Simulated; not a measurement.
According to the unnamed program at the LDA level (PAW), Tl in the hcp (Mg type) structure (P6_3/mmc) relaxes to a = 3.385 Å, c = 5.488 Å. Tl has 12 nearest neighbours from 3.37 Å (anticuboctahedral).

Electronic character: metallic (no gap).

Measured, for comparison: V (Å³/atom) 27.99 [static lattice; 0 K; as given in K. Lejaeghere, V. Van Speybroeck, G. Van Oost et al., Critical reviews in solid state and materials sciences (2013), arXiv:1204.2733] against 27.24. The calculation is for a static lattice.

Symmetry was held in the LDA relaxation. Axis ratios of metals converge slowly with the k-mesh, so a and c are less sure than the volume. Spin–orbit coupling is left out wherever it is not named.

Potentials: the later of the program's two PAW sets.
